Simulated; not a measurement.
**CHAl (triplet): the correlation ladder at a displaced geometry (v2), 6-31G**

How much of the correlation energy of CHAl (triplet) does each wave-function method recover here?

The runs use an electronic-structure code, Gaussian basis; 6-31G, core rule «outside noble gas», up to 6 orbitals frozen.

Plan: UHF; CCSD(T) on ROHF; CCSD(T) on UHF; BCCD(T) on ROHF; CISD; CCSDT(Q) on ROHF; CCSDT(Q) on UHF; CCSDTQ on ROHF; CCSDTQ on UHF; CASSCF and MRCISD+Q, 8 electrons in 9 orbitals; CASSCF and NEVPT2, 8 electrons in 9 orbitals; Full CI.

22 further runs of the same task are left out: 4 that didn't finish, 18 set aside as unsound or not needed.

### 1 The geometry

The geometry is a PBE0/def2-TZVP stationary point (not a proven minimum) with its atoms shifted at random (size 0.100 Å).

3 atoms, charge 0, spin multiplicity 3.

Atoms are counted from 1 here; the program's logs count them from 0.

Bond lengths: Al1–C2 1.912 Å, Al1–H3 1.607 Å. Angles: C2–Al1–H3 171.9°.

In the tables R marks a restricted open-shell determinant and U an unrestricted one; 'valence' is the active space of 8 electrons in 9 orbitals; energies count from the table's Hartree-Fock row.

### 2 UHF

in.yaml reads:

```yaml
crystal:
  periodic: [false, false, false]
  atoms:
    - {symbol: Al, position_ang: [0.084376, 0.005225, 0.100098]}
    - {symbol: C, position_ang: [-0.080498, 0.013599, -1.804509]}
    - {symbol: H, position_ang: [-0.003878, -0.018825, 1.704411]}
basis:
  gaussian: {orbitals: 6-31G}
magnetization: {spin_polarized: true, initial_magnetization: 2}
hamiltonian: {xc: hf}
output: {orbitals: {seedname: orbitals}}
```

Run with:

```
$ dft run in.yaml --threads 1 --pin off --events-out ev --progress --plain --max-ram 2393MiB
```

Standard output:

```text
Functional definition: HF
  name "HF"
  cite "Fock, Z. Phys. 61, 126 (1930) doi:10.1007/BF01340294"
  parent pbe
  exchange = exact_x
  correlation = 0
297 factors; integrals over basis functions are off by at most 1.3e-4 eV
mean field evaluation 1: about -7621.6248 eV, gradient 9.6e0 eV
mean field evaluation 2: about -7621.6268 eV, gradient 9.6e0 eV
mean field evaluation 4: about -7622.3896 eV, gradient 1.2e0 eV
mean field evaluation 8: about -7622.4156 eV, gradient 2.0e-1 eV
mean field evaluation 16: about -7622.8445 eV, gradient 4.1e-2 eV
mean field evaluation 32: about -7622.4813 eV, gradient 4.7e-1 eV
mean field evaluation 64: about -7622.7153 eV, gradient 1.5e0 eV
mean field evaluation 96: about -7621.9460 eV, gradient 2.8e0 eV
mean field evaluation 128: about -7622.6771 eV, gradient 1.7e-1 eV
mean field evaluation 160: about -7622.6648 eV, gradient 1.2e-3 eV
mean field evaluation 192: about -7607.5158 eV, gradient 1.6e1 eV
mean field -7622.84429128 eV, -280.1343607550 hartree, gradient 5.6e-6 eV, S^2 2.705910; 7 other end points of the search recorded, 0 dependent functions left out
reference -7622.84429128 eV, -280.1343607550 hartree; 11, 9 occupied and 13, 15 virtual orbitals, 297 factors
Total energy: -7622.84429128 eV, -280.1343607550 hartree
```

Wall time 1 s (1 thread of Arm Neoverse V1, shared host).

From the report: ⟨S²⟩ of the determinant 2.706 (pure triplet: 2.00). The determinant is far from a pure spin state, so its energy mixes those of several spin states (harmless only where they are near-degenerate, as at dissociation).

### 3 CCSD(T) on ROHF

Changes to in.yaml since step 2:

```diff
@@ -8,4 +8,4 @@
   gaussian: {orbitals: 6-31G}
-magnetization: {spin_polarized: true, initial_magnetization: 2}
-hamiltonian: {xc: hf}
-output: {orbitals: {seedname: orbitals}}
+magnetization: {spin_polarized: false, initial_magnetization: 2}
+correlation: {method: ccsd_t, electrons: outside_noble_gas}
+output: {forces: true}
```

Same command.

Standard output, cut to the lines that bear on the results:

```text
Functional definition: HF
  name "HF"
  cite "Fock, Z. Phys. 61, 126 (1930) doi:10.1007/BF01340294"
  parent pbe
[...]
297 factors; integrals over basis functions are off by at most 1.3e-4 eV
[...]
mean field -7622.36218240 eV, -280.1166435804 hartree, gradient 2.1e-6 eV, S^2 2.000000; 13 other end points of the search recorded, 0 dependent functions left out
[...]
determinant -7622.36218240 eV, -280.1166435804 hartree, with singles and doubles -7625.58814053 eV, -280.2351953551 hartree
determinant -7621.59534265 eV, -280.0884627396 hartree, with singles and doubles -7625.25754474 eV, -280.2230461840 hartree
determinant -7621.57589816 eV, -280.0877481677 hartree, with singles and doubles -7625.21614299 eV, -280.2215246979 hartree
determinant -7620.03970257 eV, -280.0312940211 hartree, with singles and doubles -7622.65162877 eV, -280.1272805386 hartree
[...]
unrestricted determinant -7622.84429128 eV, -280.1343607550 hartree, S^2 2.7059
6 core orbitals not correlated: weight in the atoms' cores, before any rotation towards them, 1.000 or more for the frozen orbitals, at most 0.000 for the correlated occupied ones
reference -7622.36218240 eV, -280.1166435804 hartree; 5, 3 occupied and 13, 15 virtual orbitals, 297 factors
second order -2.52926796 eV of doubles, -0.02652189 eV of singles
cycle   1  -3.23951602 eV  change   -8.9e-7 eV  update   4.5e-6
[...]
cycle   7  -3.23951247 eV  change   -1.3e-7 eV  update   4.0e-7
perturbative correction -0.16715594 eV, -0.0061428676 hartree
[...]
Total energy: -7625.76885081 eV, -280.2418363354 hartree
Atom 0 at     0.084376     0.005225     0.100098 Å, force     0.838266     0.054174     0.786553 eV/Å
Atom 1 at    -0.080498     0.013599    -1.804509 Å, force    -0.428865    -0.019234    -1.182409 eV/Å
Atom 2 at    -0.003878    -0.018825     1.704411 Å, force    -0.409401    -0.034940     0.395855 eV/Å
Dipole moment:    -0.000460    -0.005588     0.510745 e Å
```

Wall time 3 s (1 thread of Arm Neoverse V1, shared host).

From the report: correlation -3.4067 eV; T1 0.070; largest double amplitude 0.09.

### 4 CCSD(T) on UHF

Changes to in.yaml since step 3:

```diff
@@ -8,3 +8,3 @@
   gaussian: {orbitals: 6-31G}
-magnetization: {spin_polarized: false, initial_magnetization: 2}
+magnetization: {spin_polarized: true, initial_magnetization: 2}
 correlation: {method: ccsd_t, electrons: outside_noble_gas}
```

Launched as before.

Standard output, cut to the lines that bear on the results:

```text
Functional definition: HF
  name "HF"
  cite "Fock, Z. Phys. 61, 126 (1930) doi:10.1007/BF01340294"
  parent pbe
[...]
297 factors; integrals over basis functions are off by at most 1.3e-4 eV
[...]
mean field -7622.84429128 eV, -280.1343607550 hartree, gradient 5.7e-6 eV, S^2 2.705910; 17 other end points of the search recorded, 0 dependent functions left out
determinant -7622.84429128 eV, -280.1343607550 hartree, with singles and doubles -7625.44354652 eV, -280.2298816233 hartree
determinant -7622.66481685 eV, -280.1277651916 hartree, with singles and doubles -7625.24042999 eV, -280.2224172285 hartree
determinant -7622.20716781 eV, -280.1109468996 hartree, with singles and doubles -7625.29065627 eV, -280.2242630104 hartree
determinant -7620.27235929 eV, -280.0398439979 hartree, with singles and doubles -7622.85221072 eV, -280.1346517890 hartree
[...]
6 core orbitals not correlated: weight in the atoms' cores, before any rotation towards them, 1.000 or more for the frozen orbitals, at most 0.000 for the correlated occupied ones
reference -7622.84429128 eV, -280.1343607550 hartree; 5, 3 occupied and 13, 15 virtual orbitals, 297 factors
second order -1.67956464 eV of doubles, -0.00000000 eV of singles
cycle   1  -2.74554565 eV  change    8.7e-7 eV  update   5.9e-6
[...]
cycle  17  -2.74550950 eV  change   -2.6e-8 eV  update   7.8e-8
perturbative correction -0.13922622 eV, -0.0051164692 hartree
[...]
Total energy: -7625.72902700 eV, -280.2403728373 hartree
Atom 0 at     0.084376     0.005225     0.100098 Å, force     0.831492     0.053537     0.798494 eV/Å
Atom 1 at    -0.080498     0.013599    -1.804509 Å, force    -0.426841    -0.018698    -1.217788 eV/Å
Atom 2 at    -0.003878    -0.018825     1.704411 Å, force    -0.404651    -0.034840     0.419294 eV/Å
Dipole moment:     0.006834    -0.005211     0.526257 e Å
```

Wall time 3.6 s (1 thread of Arm Neoverse V1, shared host).

From the report: ⟨S²⟩ of the determinant 2.706 (pure triplet: 2.00); correlation -2.8847 eV; T1 0.175; largest double amplitude 0.13. The determinant is far from a pure spin state, so its energy mixes those of several spin states (harmless only where they are near-degenerate, as at dissociation).

### 5 BCCD(T) on ROHF

Changes to in.yaml since step 4:

```diff
@@ -8,4 +8,3 @@
   gaussian: {orbitals: 6-31G}
-magnetization: {spin_polarized: true, initial_magnetization: 2}
-correlation: {method: ccsd_t, electrons: outside_noble_gas}
-output: {forces: true}
+magnetization: {spin_polarized: false, initial_magnetization: 2}
+correlation: {method: bccd_t, electrons: outside_noble_gas}
```

Launched as before.

Standard output, cut to the lines that bear on the results:

```text
Functional definition: HF
  name "HF"
  cite "Fock, Z. Phys. 61, 126 (1930) doi:10.1007/BF01340294"
  parent pbe
[...]
297 factors; integrals over basis functions are off by at most 1.3e-4 eV
[...]
mean field -7622.36218240 eV, -280.1166435804 hartree, gradient 2.1e-6 eV, S^2 2.000000; 13 other end points of the search recorded, 0 dependent functions left out
[...]
determinant -7622.36218240 eV, -280.1166435804 hartree, with singles and doubles -7625.58814053 eV, -280.2351953551 hartree
determinant -7621.59534265 eV, -280.0884627396 hartree, with singles and doubles -7625.25754474 eV, -280.2230461840 hartree
determinant -7621.57589816 eV, -280.0877481677 hartree, with singles and doubles -7625.21614299 eV, -280.2215246979 hartree
determinant -7620.03970257 eV, -280.0312940211 hartree, with singles and doubles -7622.65162877 eV, -280.1272805386 hartree
[...]
determinant -7621.57589816 eV, -280.0877481677 hartree, with singles and doubles -7625.18953002 eV, -280.2205466892 hartree
determinant -7621.65532693 eV, -280.0906671210 hartree, with singles and doubles -7625.48433301 eV, -280.2313804992 hartree
determinant -7621.65532693 eV, -280.0906671210 hartree, with singles and doubles -7625.56312494 eV, -280.2342760491 hartree
unrestricted determinant -7622.84429128 eV, -280.1343607550 hartree, S^2 2.7059
6 core orbitals not correlated: weight in the atoms' cores, before any rotation towards them, 1.000 or more for the frozen orbitals, at most 0.000 for the correlated occupied ones
reference -7622.36218240 eV, -280.1166435804 hartree; 5, 3 occupied and 13, 15 virtual orbitals, 297 factors
second order -2.52926796 eV of doubles, -0.02652189 eV of singles
cycle   1  -3.19146031 eV  change    4.8e-2 eV  update   4.3e-2
[...]
cycle  19  -3.19561413 eV  change   -3.4e-6 eV  update   9.5e-6
perturbative correction -0.19135086 eV, -0.0070320144 hartree
Total energy: -7625.74914739 eV, -280.2411122481 hartree
```

Run time: 2.9 s. Hardware: 1 thread of Arm Neoverse V1, shared host.

From the report: correlation -3.3870 eV; largest double amplitude 0.09.

### 6 CISD

Changes to in.yaml since step 5:

```diff
@@ -9,2 +9,2 @@
 magnetization: {spin_polarized: false, initial_magnetization: 2}
-correlation: {method: bccd_t, electrons: outside_noble_gas}
+correlation: {active_space: {ras: {orbitals: [3, 2, 13], electrons: 8, max_holes: 2, max_particles: 2}, fixed_orbitals: true}}
```

Same command.

Standard output:

```text
Functional definition: HF
  name "HF"
  cite "Fock, Z. Phys. 61, 126 (1930) doi:10.1007/BF01340294"
  parent pbe
  exchange = exact_x
  correlation = 0
297 factors; integrals over basis functions are off by at most 1.3e-4 eV
mean field evaluation 1: about -7621.8100 eV, gradient 1.1e1 eV
mean field evaluation 2: about -7621.8118 eV, gradient 1.1e1 eV
mean field evaluation 4: about -7622.3035 eV, gradient 3.5e0 eV
mean field evaluation 8: about -7622.3595 eV, gradient 1.6e-1 eV
mean field evaluation 16: about -7621.4958 eV, gradient 2.9e0 eV
mean field evaluation 32: about -7621.5953 eV, gradient 2.1e-6 eV
mean field evaluation 64: about -7621.4528 eV, gradient 3.5e0 eV
mean field -7622.36218240 eV, -280.1166435804 hartree, gradient 2.1e-6 eV, S^2 2.000000; 10 other end points of the search recorded, 0 dependent functions left out
reference -7622.36218240 eV, -280.1166435804 hartree; 11, 9 occupied and 13, 15 virtual orbitals, 297 factors
state -7625.43590707 eV, -280.2296008786 hartree
Total energy: -7625.43590707 eV, -280.2296008786 hartree
```

Wall time 0.66 s (1 thread of Arm Neoverse V1, shared host).

From the report: 7,600 determinants.

### 7 CCSDT(Q) on ROHF

Changes to in.yaml since step 6:

```diff
@@ -9,2 +9,2 @@
 magnetization: {spin_polarized: false, initial_magnetization: 2}
-correlation: {active_space: {ras: {orbitals: [3, 2, 13], electrons: 8, max_holes: 2, max_particles: 2}, fixed_orbitals: true}}
+correlation: {method: ccsdt_q, electrons: outside_noble_gas}
```

Launched as before.

Standard output, cut to the lines that bear on the results:

```text
Functional definition: HF
  name "HF"
  cite "Fock, Z. Phys. 61, 126 (1930) doi:10.1007/BF01340294"
  parent pbe
[...]
501 factors; integrals over basis functions are off by at most 1.5e-7 eV
[...]
mean field -7622.36228566 eV, -280.1166473751 hartree, gradient 2.1e-6 eV, S^2 2.000000; 11 other end points of the search recorded, 0 dependent functions left out
[...]
determinant -7622.36228566 eV, -280.1166473751 hartree, with singles and doubles -7625.58825804 eV, -280.2351996737 hartree
determinant -7621.59545213 eV, -280.0884667629 hartree, with singles and doubles -7625.25766082 eV, -280.2230504500 hartree
determinant -7621.57600768 eV, -280.0877521923 hartree, with singles and doubles -7625.21628369 eV, -280.2215298683 hartree
determinant -7620.03981735 eV, -280.0312982390 hartree, with singles and doubles -7622.65178305 eV, -280.1272862081 hartree
[...]
determinant -7621.57600768 eV, -280.0877521923 hartree, with singles and doubles -7625.18964533 eV, -280.2205509268 hartree
determinant -7621.65542955 eV, -280.0906708924 hartree, with singles and doubles -7625.48444860 eV, -280.2313847471 hartree
determinant -7621.65542955 eV, -280.0906708924 hartree, with singles and doubles -7625.56324247 eV, -280.2342803683 hartree
unrestricted determinant -7622.84440122 eV, -280.1343647954 hartree, S^2 2.7059
6 core orbitals not correlated: weight in the atoms' cores, before any rotation towards them, 1.000 or more for the frozen orbitals, at most 0.000 for the correlated occupied ones
reference -7622.36228566 eV, -280.1166473751 hartree; 5, 3 occupied and 13, 15 virtual orbitals, 501 factors
second order -2.52929278 eV of doubles, -0.02652137 eV of singles
cycle   1  -2.88329302 eV  change   -3.3e-1 eV  update   1.1e-1
[...]
cycle  31  -3.45624279 eV  change   -4.8e-7 eV  update   8.4e-7
perturbative correction -0.01725418 eV, -0.0006340793 hartree
Total energy: -7625.83578263 eV, -280.2442960344 hartree
```

Run time: 6 s. Hardware: 1 thread of Arm Neoverse V1, shared host.

From the report: correlation -3.4735 eV; T1 0.077; largest double amplitude 0.11.

### 8 CCSDT(Q) on UHF

Changes to in.yaml since step 7:

```diff
@@ -8,3 +8,3 @@
   gaussian: {orbitals: 6-31G}
-magnetization: {spin_polarized: false, initial_magnetization: 2}
+magnetization: {spin_polarized: true, initial_magnetization: 2}
 correlation: {method: ccsdt_q, electrons: outside_noble_gas}
```

The command is unchanged.

Standard output, cut to the lines that bear on the results:

```text
Functional definition: HF
  name "HF"
  cite "Fock, Z. Phys. 61, 126 (1930) doi:10.1007/BF01340294"
  parent pbe
[...]
501 factors; integrals over basis functions are off by at most 1.5e-7 eV
[...]
mean field -7622.84440122 eV, -280.1343647954 hartree, gradient 5.9e-6 eV, S^2 2.705912; 21 other end points of the search recorded, 0 dependent functions left out
determinant -7622.84440122 eV, -280.1343647954 hartree, with singles and doubles -7625.44365892 eV, -280.2298857541 hartree
determinant -7622.66492770 eV, -280.1277692650 hartree, with singles and doubles -7625.24054377 eV, -280.2224214097 hartree
determinant -7622.20727443 eV, -280.1109508178 hartree, with singles and doubles -7625.29072840 eV, -280.2242656608 hartree
determinant -7620.34625008 eV, -280.0425594342 hartree, with singles and doubles -7622.66353402 eV, -280.1277180484 hartree
[...]
determinant -7622.84440122 eV, -280.1343647954 hartree, with singles and doubles -7625.58995497 eV, -280.2352620346 hartree
determinant -7622.66492770 eV, -280.1277692650 hartree, with singles and doubles -7625.29016082 eV, -280.2242448027 hartree
determinant -7622.20727443 eV, -280.1109508178 hartree, with singles and doubles -7625.23037010 eV, -280.2220475342 hartree
6 core orbitals not correlated: weight in the atoms' cores, before any rotation towards them, 1.000 or more for the frozen orbitals, at most 0.000 for the correlated occupied ones
reference -7622.84440122 eV, -280.1343647954 hartree; 5, 3 occupied and 13, 15 virtual orbitals, 501 factors
second order -1.67957404 eV of doubles, -0.00000000 eV of singles
cycle   1  -2.04252335 eV  change   -3.6e-1 eV  update   8.5e-2
[...]
cycle  41  -2.97407328 eV  change    3.9e-8 eV  update   3.9e-7
perturbative correction -0.03308871 eV, -0.0012159878 hartree
Total energy: -7625.85156322 eV, -280.2448759605 hartree
```

It took 7.5 s on 1 thread of Arm Neoverse V1, shared host.

From the report: ⟨S²⟩ of the determinant 2.706 (pure triplet: 2.00); correlation -3.0072 eV; T1 0.233; largest double amplitude 0.18. The determinant is far from a pure spin state, so its energy mixes those of several spin states (harmless only where they are near-degenerate, as at dissociation).

### 9 CCSDTQ on ROHF

Changes to in.yaml since step 8:

```diff
@@ -8,3 +8,3 @@
   gaussian: {orbitals: 6-31G}
-magnetization: {spin_polarized: true, initial_magnetization: 2}
-correlation: {method: ccsdt_q, electrons: outside_noble_gas}
+magnetization: {spin_polarized: false, initial_magnetization: 2}
+correlation: {method: ccsdtq, electrons: outside_noble_gas}
```

Launched as before.

Standard output, cut to the lines that bear on the results:

```text
Functional definition: HF
  name "HF"
  cite "Fock, Z. Phys. 61, 126 (1930) doi:10.1007/BF01340294"
  parent pbe
[...]
501 factors; integrals over basis functions are off by at most 1.5e-7 eV
[...]
mean field -7622.36228566 eV, -280.1166473751 hartree, gradient 2.1e-6 eV, S^2 2.000000; 11 other end points of the search recorded, 0 dependent functions left out
[...]
determinant -7622.36228566 eV, -280.1166473751 hartree, with singles and doubles -7625.58825804 eV, -280.2351996737 hartree
determinant -7621.59545213 eV, -280.0884667629 hartree, with singles and doubles -7625.25766082 eV, -280.2230504500 hartree
determinant -7621.57600768 eV, -280.0877521923 hartree, with singles and doubles -7625.21628369 eV, -280.2215298683 hartree
determinant -7620.03981735 eV, -280.0312982390 hartree, with singles and doubles -7622.65178305 eV, -280.1272862081 hartree
[...]
determinant -7621.57600768 eV, -280.0877521923 hartree, with singles and doubles -7625.18964533 eV, -280.2205509268 hartree
determinant -7621.65542955 eV, -280.0906708924 hartree, with singles and doubles -7625.48444860 eV, -280.2313847471 hartree
determinant -7621.65542955 eV, -280.0906708924 hartree, with singles and doubles -7625.56324247 eV, -280.2342803683 hartree
unrestricted determinant -7622.84440122 eV, -280.1343647954 hartree, S^2 2.7059
6 core orbitals not correlated: weight in the atoms' cores, before any rotation towards them, 1.000 or more for the frozen orbitals, at most 0.000 for the correlated occupied ones
reference -7622.36228566 eV, -280.1166473751 hartree; 5, 3 occupied and 13, 15 virtual orbitals, 501 factors
second order -2.52929278 eV of doubles, -0.02652137 eV of singles
cycle   1  -2.88329302 eV  change   -3.3e-1 eV  update   1.1e-1
[...]
cycle  40  -3.47189453 eV  change    3.2e-8 eV  update   3.5e-7
Total energy: -7625.83418019 eV, -280.2442371459 hartree
```

It took 43 s on 1 thread of Arm Neoverse V1, shared host.

From the report: correlation -3.4719 eV; T1 0.074; largest double amplitude 0.11.

### 10 CCSDTQ on UHF

Changes to in.yaml since step 9:

```diff
@@ -8,3 +8,3 @@
   gaussian: {orbitals: 6-31G}
-magnetization: {spin_polarized: false, initial_magnetization: 2}
+magnetization: {spin_polarized: true, initial_magnetization: 2}
 correlation: {method: ccsdtq, electrons: outside_noble_gas}
```

The command is unchanged.

Standard output, cut to the lines that bear on the results:

```text
Functional definition: HF
  name "HF"
  cite "Fock, Z. Phys. 61, 126 (1930) doi:10.1007/BF01340294"
  parent pbe
[...]
501 factors; integrals over basis functions are off by at most 1.5e-7 eV
[...]
mean field -7622.84440122 eV, -280.1343647954 hartree, gradient 5.9e-6 eV, S^2 2.705912; 21 other end points of the search recorded, 0 dependent functions left out
determinant -7622.84440122 eV, -280.1343647954 hartree, with singles and doubles -7625.44365892 eV, -280.2298857541 hartree
determinant -7622.66492770 eV, -280.1277692650 hartree, with singles and doubles -7625.24054377 eV, -280.2224214097 hartree
determinant -7622.20727443 eV, -280.1109508178 hartree, with singles and doubles -7625.29072840 eV, -280.2242656608 hartree
determinant -7620.34625008 eV, -280.0425594342 hartree, with singles and doubles -7622.66353402 eV, -280.1277180484 hartree
[...]
determinant -7619.37048163 eV, -280.0067006051 hartree, with singles and doubles -7621.91339311 eV, -280.1001508782 hartree
determinant -7622.84440122 eV, -280.1343647954 hartree, with singles and doubles -7625.58995497 eV, -280.2352620346 hartree
determinant -7622.66492770 eV, -280.1277692650 hartree, with singles and doubles -7625.29016082 eV, -280.2242448027 hartree
determinant -7622.20727443 eV, -280.1109508178 hartree, with singles and doubles -7625.23037010 eV, -280.2220475342 hartree
6 core orbitals not correlated: weight in the atoms' cores, before any rotation towards them, 1.000 or more for the frozen orbitals, at most 0.000 for the correlated occupied ones
reference -7622.84440122 eV, -280.1343647954 hartree; 5, 3 occupied and 13, 15 virtual orbitals, 501 factors
second order -1.67957404 eV of doubles, -0.00000000 eV of singles
cycle   1  -2.04252335 eV  change   -3.6e-1 eV  update   8.5e-2
[...]
cycle  38  -2.98863554 eV  change    2.3e-7 eV  update   8.6e-7
Total energy: -7625.83303676 eV, -280.2441951257 hartree
```

Wall time 43 s (1 thread of Arm Neoverse V1, shared host).

From the report: ⟨S²⟩ of the determinant 2.706 (pure triplet: 2.00); correlation -2.9886 eV; T1 0.240; largest double amplitude 0.18. The determinant is far from a pure spin state, so its energy mixes those of several spin states (harmless only where they are near-degenerate, as at dissociation).

[end of part 1 of 2]
